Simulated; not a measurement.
# AlSiH5 (singlet): wB97M-V, B2PLYP over a scan of the distance Al1–H4 along a hydrogen transfer, cc-pVDZ

Aim: run AlSiH5 (singlet) with these functionals over a scan of the distance Al1–H4 along a hydrogen transfer, and hold them against the top wave-function level at the same points.

Method: cc-pVDZ, all electrons in the functionals, frozen cores in the correlation of double hybrids and RPA; program: unnamed code, Gaussian basis.

The runs, in order: wB97M-V, B2PLYP, at 1.475 Å; 1.586 Å; 1.714 Å; 1.842 Å; 1.970 Å; 2.098 Å; 2.226 Å; 2.354 Å; 2.482 Å.

7 further runs of the same task are left out: 1 for a known fault of the program, 6 that didn't finish.

## 1. The system

The geometry derives from fragments relaxed apart (PBE0/def2-TZVP) and kept rigid, so it is no stationary point. A hydrogen atom is moved between rigid fragments.

7 atoms, charge 0, spin multiplicity 1.

Atoms are counted from 1 here; the program's logs count them from 0.

Bond lengths: Al1–H2 1.586 Å, Al1–H3 1.586 Å, Al1–H4 1.970 Å, Si5–H6 1.526 Å, Si5–H7 1.526 Å. Angles: H2–Al1–H3 120.0°, H2–Al1–H4 120.0°, H3–Al1–H4 120.0°, H6–Si5–H7 91.2°.

Geometry (Å):

```xyz
7

Al   -1.9911    0.0293    0.0000
H    -2.7840    1.4027    0.0000
H    -2.7840   -1.3441    0.0000
H    -0.0211    0.0293    0.0000
Si    1.9309    0.0293    0.0000
H     2.5431   -0.8450    1.0900
H     2.5431   -0.8450   -1.0900
```

No dispersion term is added; wB97M-V holds VV10 nonlocal correlation.

The geometry shown and the zero of energy belong to the point 1.970 Å. The yardstick, RCCSDT(Q), and other wave-function levels (R restricted, U unrestricted, valence and pair active spaces) come from earlier runs.

## 2. wB97M-V, 1.475 Å

File in.yaml:

```yaml
crystal:
  periodic: [false, false, false]
  atoms:
    - {symbol: Al, position_ang: [-1.982805, 0.029322, 0.000000]}
    - {symbol: H, position_ang: [-2.775729, 1.402706, 0.000000]}
    - {symbol: H, position_ang: [-2.775729, -1.344062, 0.000000]}
    - {symbol: H, position_ang: [-0.507805, 0.029322, 0.000000]}
    - {symbol: Si, position_ang: [1.939195, 0.029322, 0.000000]}
    - {symbol: H, position_ang: [2.551375, -0.844962, 1.090012]}
    - {symbol: H, position_ang: [2.551375, -0.844962, -1.090012]}
basis:
  gaussian: {orbitals: cc-pVDZ}
magnetization: {spin_polarized: true, initial_magnetization: 0}
hamiltonian: {xc: {name: wB97M-V}}
output: {forces: true, orbitals: {seedname: orbitals}}
```

Launch:

```bash
dft run in.yaml --threads 1 --pin off --events-out ev --progress --plain --max-ram 2393MiB
```

What it wrote (excerpt; [...] marks lines left out):

```text
Functional definition: wB97M-V
  name "wB97M-V"
  cite "Mardirossian & Head-Gordon, J. Chem. Phys. 144, 214110 (2016) doi:10.1063/1.4952647"
  cite "Becke, J. Chem. Phys. 107, 8554 (1997) doi:10.1063/1.475007"
  cite "Vydrov & Van Voorhis, J. Chem. Phys. 133, 244103 (2010) doi:10.1063/1.3521275"
  # Of w^i u^j: cxij and so on, Table III.
[...]
  gx(w, u) = 1 - cx + cx01*u + cx10*w
  gss(w, u) = css00 + css04*u^4 + css10*w + css20*w^2 + css43*w^4*u^3
  gos(w, u) = cos00 + cos10*w + (cos20 + cos21*u)*w^2 + (cos60 + cos61*u)*w^6
[...]
      + integral(e_c_pw_mod_opposite_spin*gos(b97_w_opposite, b97_u_opposite)) + vv10(b, c)
579 factors; integrals over basis functions are off by at most 1.1e-3 eV
[...]
Total energy: -14550.77278724 eV, -534.7310370630 hartree
Atom 0 at    -1.982805     0.029322     0.000000 Å, force    -2.092377    -0.047009    -0.000000 eV/Å
Atom 1 at    -2.775729     1.402706     0.000000 Å, force     0.051328    -0.007313     0.000000 eV/Å
Atom 2 at    -2.775729    -1.344062     0.000000 Å, force     0.007107    -0.000667     0.000000 eV/Å
Atom 3 at    -0.507805     0.029322     0.000000 Å, force     1.876035    -0.188585     0.000000 eV/Å
Atom 4 at     1.939195     0.029322     0.000000 Å, force     0.480849     0.799587     0.000000 eV/Å
Atom 5 at     2.551375    -0.844962     1.090012 Å, force    -0.161471    -0.278007     0.136696 eV/Å
Atom 6 at     2.551375    -0.844962    -1.090012 Å, force    -0.161471    -0.278007    -0.136696 eV/Å
Dipole moment:    -0.181343    -0.015406     0.000000 e Å
```

It took 7.5 s on 1 thread of AMD EPYC 9B14, shared host; peak memory 0.28 GiB.

From the report: ⟨S²⟩ of the determinant 0.000 (pure singlet: 0.00).

## 3. wB97M-V, 1.586 Å

File in.yaml:

```yaml
crystal:
  periodic: [false, false, false]
  atoms:
    - {symbol: Al, position_ang: [-1.984664, 0.029322, 0.000000]}
    - {symbol: H, position_ang: [-2.777588, 1.402706, 0.000000]}
    - {symbol: H, position_ang: [-2.777588, -1.344062, 0.000000]}
    - {symbol: H, position_ang: [-0.398817, 0.029322, 0.000000]}
    - {symbol: Si, position_ang: [1.937336, 0.029322, 0.000000]}
    - {symbol: H, position_ang: [2.549516, -0.844962, 1.090012]}
    - {symbol: H, position_ang: [2.549516, -0.844962, -1.090012]}
basis:
  gaussian: {orbitals: cc-pVDZ}
magnetization: {spin_polarized: true, initial_magnetization: 0}
hamiltonian: {xc: {name: wB97M-V}}
output: {forces: true, orbitals: {seedname: orbitals}}
```

Same command.

What it wrote (excerpt; [...] marks lines left out):

```text
Functional definition: wB97M-V
  name "wB97M-V"
  cite "Mardirossian & Head-Gordon, J. Chem. Phys. 144, 214110 (2016) doi:10.1063/1.4952647"
  cite "Becke, J. Chem. Phys. 107, 8554 (1997) doi:10.1063/1.475007"
  cite "Vydrov & Van Voorhis, J. Chem. Phys. 133, 244103 (2010) doi:10.1063/1.3521275"
  # Of w^i u^j: cxij and so on, Table III.
[...]
  gx(w, u) = 1 - cx + cx01*u + cx10*w
[...]
Atom 3 at    -0.398817     0.029322     0.000000 Å, force     0.178667    -0.211013    -0.000000 eV/Å
Atom 4 at     1.937336     0.029322     0.000000 Å, force     0.548312     0.901620     0.000000 eV/Å
Atom 5 at     2.549516    -0.844962     1.090012 Å, force    -0.212959    -0.303786     0.148071 eV/Å
Atom 6 at     2.549516    -0.844962    -1.090012 Å, force    -0.212959    -0.303786    -0.148071 eV/Å
Dipole moment:    -0.272614    -0.014876    -0.000000 e Å
```

Wall time 7 s (1 thread of AMD EPYC 9B14, shared host); peak memory 0.28 GiB.

From the report: ⟨S²⟩ of the determinant 0.000 (pure singlet: 0.00).

## 4. wB97M-V, 1.714 Å

File in.yaml:

```yaml
crystal:
  periodic: [false, false, false]
  atoms:
    - {symbol: Al, position_ang: [-1.986813, 0.029322, 0.000000]}
    - {symbol: H, position_ang: [-2.779737, 1.402706, 0.000000]}
    - {symbol: H, position_ang: [-2.779737, -1.344062, 0.000000]}
    - {symbol: H, position_ang: [-0.272813, 0.029322, 0.000000]}
    - {symbol: Si, position_ang: [1.935187, 0.029322, 0.000000]}
    - {symbol: H, position_ang: [2.547367, -0.844962, 1.090012]}
    - {symbol: H, position_ang: [2.547367, -0.844962, -1.090012]}
basis:
  gaussian: {orbitals: cc-pVDZ}
magnetization: {spin_polarized: true, initial_magnetization: 0}
hamiltonian: {xc: {name: wB97M-V}}
output: {forces: true, orbitals: {seedname: orbitals}}
```

Launched as before.

What it wrote (excerpt; [...] marks lines left out):

```text
Functional definition: wB97M-V
  name "wB97M-V"
  cite "Mardirossian & Head-Gordon, J. Chem. Phys. 144, 214110 (2016) doi:10.1063/1.4952647"
  cite "Becke, J. Chem. Phys. 107, 8554 (1997) doi:10.1063/1.475007"
  cite "Vydrov & Van Voorhis, J. Chem. Phys. 133, 244103 (2010) doi:10.1063/1.3521275"
  # Of w^i u^j: cxij and so on, Table III.
[...]
  gx(w, u) = 1 - cx + cx01*u + cx10*w
[...]
Atom 3 at    -0.272813     0.029322     0.000000 Å, force    -0.958369    -0.236878     0.000000 eV/Å
Atom 4 at     1.935187     0.029322     0.000000 Å, force     0.609809     1.007334     0.000000 eV/Å
Atom 5 at     2.547367    -0.844962     1.090012 Å, force    -0.281969    -0.325363     0.162718 eV/Å
Atom 6 at     2.547367    -0.844962    -1.090012 Å, force    -0.281969    -0.325363    -0.162718 eV/Å
Dipole moment:    -0.387807    -0.012778     0.000000 e Å
```

It took 7 s on 1 thread of AMD EPYC 9B14, shared host; peak memory 0.28 GiB.

From the report: ⟨S²⟩ of the determinant 0.000 (pure singlet: 0.00).

## 5. wB97M-V, 1.842 Å

File in.yaml:

```yaml
crystal:
  periodic: [false, false, false]
  atoms:
    - {symbol: Al, position_ang: [-1.988960, 0.029322, 0.000000]}
    - {symbol: H, position_ang: [-2.781883, 1.402706, 0.000000]}
    - {symbol: H, position_ang: [-2.781884, -1.344062, 0.000000]}
    - {symbol: H, position_ang: [-0.146960, 0.029322, 0.000000]}
    - {symbol: Si, position_ang: [1.933040, 0.029322, 0.000000]}
    - {symbol: H, position_ang: [2.545221, -0.844962, 1.090012]}
    - {symbol: H, position_ang: [2.545221, -0.844962, -1.090012]}
basis:
  gaussian: {orbitals: cc-pVDZ}
magnetization: {spin_polarized: true, initial_magnetization: 0}
hamiltonian: {xc: {name: wB97M-V}}
output: {orbitals: {seedname: orbitals}}
```

Same command.

What it wrote (excerpt; [...] marks lines left out):

```text
Functional definition: wB97M-V
  name "wB97M-V"
  cite "Mardirossian & Head-Gordon, J. Chem. Phys. 144, 214110 (2016) doi:10.1063/1.4952647"
  cite "Becke, J. Chem. Phys. 107, 8554 (1997) doi:10.1063/1.475007"
  cite "Vydrov & Van Voorhis, J. Chem. Phys. 133, 244103 (2010) doi:10.1063/1.3521275"
  # Of w^i u^j: cxij and so on, Table III.
[...]
  gx(w, u) = 1 - cx + cx01*u + cx10*w
[...]
579 factors; integrals over basis functions are off by at most 1.6e-3 eV
229 factors; integrals over basis functions are off by at most 1.1e-5 eV
[...]
mean field -14550.66000714 eV, -534.7268924707 hartree, gradient 8.5e-6 eV, S^2 0.000000; 1 other end points of the search recorded, 0 dependent functions left out
reference -14550.66006076 eV, -534.7268944413 hartree; 16, 16 occupied and 45, 45 virtual orbitals, 579 factors
Total energy: -14550.66006076 eV, -534.7268944413 hartree
```

Wall time 7.5 s (1 thread of AMD EPYC 9B14, shared host); peak memory 0.28 GiB.

From the report: ⟨S²⟩ of the determinant 0.000 (pure singlet: 0.00).

## 6. wB97M-V, 1.970 Å

File in.yaml:

```yaml
crystal:
  periodic: [false, false, false]
  atoms:
    - {symbol: Al, position_ang: [-1.991106, 0.029322, 0.000000]}
    - {symbol: H, position_ang: [-2.784030, 1.402706, 0.000000]}
    - {symbol: H, position_ang: [-2.784030, -1.344062, 0.000000]}
    - {symbol: H, position_ang: [-0.021106, 0.029322, 0.000000]}
    - {symbol: Si, position_ang: [1.930894, 0.029322, 0.000000]}
    - {symbol: H, position_ang: [2.543074, -0.844962, 1.090012]}
    - {symbol: H, position_ang: [2.543074, -0.844962, -1.090012]}
basis:
  gaussian: {orbitals: cc-pVDZ}
magnetization: {spin_polarized: true, initial_magnetization: 0}
hamiltonian: {xc: {name: wB97M-V}}
output: {orbitals: {seedname: orbitals}}
```

Same command.

What it wrote (excerpt; [...] marks lines left out):

```text
Functional definition: wB97M-V
  name "wB97M-V"
  cite "Mardirossian & Head-Gordon, J. Chem. Phys. 144, 214110 (2016) doi:10.1063/1.4952647"
  cite "Becke, J. Chem. Phys. 107, 8554 (1997) doi:10.1063/1.475007"
  cite "Vydrov & Van Voorhis, J. Chem. Phys. 133, 244103 (2010) doi:10.1063/1.3521275"
  # Of w^i u^j: cxij and so on, Table III.
[...]
  gx(w, u) = 1 - cx + cx01*u + cx10*w
[...]
580 factors; integrals over basis functions are off by at most 1.7e-3 eV
229 factors; integrals over basis functions are off by at most 1.3e-5 eV
[...]
mean field -14550.45973087 eV, -534.7195324536 hartree, gradient 2.3e-5 eV, S^2 0.000000; 1 other end points of the search recorded, 0 dependent functions left out
reference -14550.45978439 eV, -534.7195344205 hartree; 16, 16 occupied and 45, 45 virtual orbitals, 580 factors
Total energy: -14550.45978439 eV, -534.7195344205 hartree
```

It took 8 s on 1 thread of AMD EPYC 9B14, shared host; peak memory 0.28 GiB.

From the report: ⟨S²⟩ of the determinant 0.000 (pure singlet: 0.00).

## 7. wB97M-V, 2.098 Å

File in.yaml:

```yaml
crystal:
  periodic: [false, false, false]
  atoms:
    - {symbol: Al, position_ang: [-1.993253, 0.029322, 0.000000]}
    - {symbol: H, position_ang: [-2.786176, 1.402706, 0.000000]}
    - {symbol: H, position_ang: [-2.786177, -1.344062, 0.000000]}
    - {symbol: H, position_ang: [0.104747, 0.029322, 0.000000]}
    - {symbol: Si, position_ang: [1.928747, 0.029322, 0.000000]}
    - {symbol: H, position_ang: [2.540928, -0.844962, 1.090012]}
    - {symbol: H, position_ang: [2.540928, -0.844962, -1.090012]}
basis:
  gaussian: {orbitals: cc-pVDZ}
magnetization: {spin_polarized: true, initial_magnetization: 0}
hamiltonian: {xc: {name: wB97M-V}}
output: {forces: true, orbitals: {seedname: orbitals}}
```

Same command.

What it wrote (excerpt; [...] marks lines left out):

```text
Functional definition: wB97M-V
  name "wB97M-V"
  cite "Mardirossian & Head-Gordon, J. Chem. Phys. 144, 214110 (2016) doi:10.1063/1.4952647"
  cite "Becke, J. Chem. Phys. 107, 8554 (1997) doi:10.1063/1.475007"
  cite "Vydrov & Van Voorhis, J. Chem. Phys. 133, 244103 (2010) doi:10.1063/1.3521275"
  # Of w^i u^j: cxij and so on, Table III.
[...]
  gx(w, u) = 1 - cx + cx01*u + cx10*w
[...]
Atom 3 at     0.104747     0.029322     0.000000 Å, force    -1.517537    -0.175223     0.000000 eV/Å
Atom 4 at     1.928747     0.029322     0.000000 Å, force     0.707413     0.923150     0.000000 eV/Å
Atom 5 at     2.540928    -0.844962     1.090012 Å, force    -0.485550    -0.241949     0.203228 eV/Å
Atom 6 at     2.540928    -0.844962    -1.090012 Å, force    -0.485550    -0.241949    -0.203228 eV/Å
Dipole moment:    -0.692829     0.022136     0.000000 e Å
```

Run time: 11 s. Hardware: 1 thread of AMD EPYC 9B14, shared host; peak memory 0.28 GiB.

From the report: ⟨S²⟩ of the determinant 0.000 (pure singlet: 0.00).

From 1.970 Å: +4.6 kcal/mol.

(Continued in part 2 of 3.)
